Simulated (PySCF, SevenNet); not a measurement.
For rock-salt LiCl, the machine-learned potential SevenNet-l3i5 (trained on PBE and PBE+U data) gives:

* **lattice constant a**: 5.158 Å
* **bulk modulus B0**: 31.3 GPa

Question: What does Hartree–Fock in PySCF (GTH pseudopotentials, Gaussian basis) give for the same quantities?

Answer: 
- lattice constant a: 5.248 Å (rises by 1.7 %)
- bulk modulus: 30.2 GPa (drops by 3.5 %, hardly more than the uncertainty of about 1.0 GPa that basis and k-mesh leave in the Hartree–Fock value, so the two levels roughly agree here)

For comparison: lattice constant a 5.07 Å (measured, static lattice: zero-point anharmonic expansion removed, sources range from 5.056 to 5.072; as tabulated in Mejia-Rodriguez and Trickey (2018), arXiv:1807.09216); bulk modulus 38.7 GPa (measured, 0 K value with the zero-point phonon effect removed, sources range from 37.3 to 38.7; as tabulated in Mejia-Rodriguez and Trickey (2018), arXiv:1807.09216).

Changes are worked out from the printed values.

Unless a cell is named, each level is at its own relaxed cell (SevenNet-l3i5 17.16, Hartree–Fock 18.07 Å³/atom).
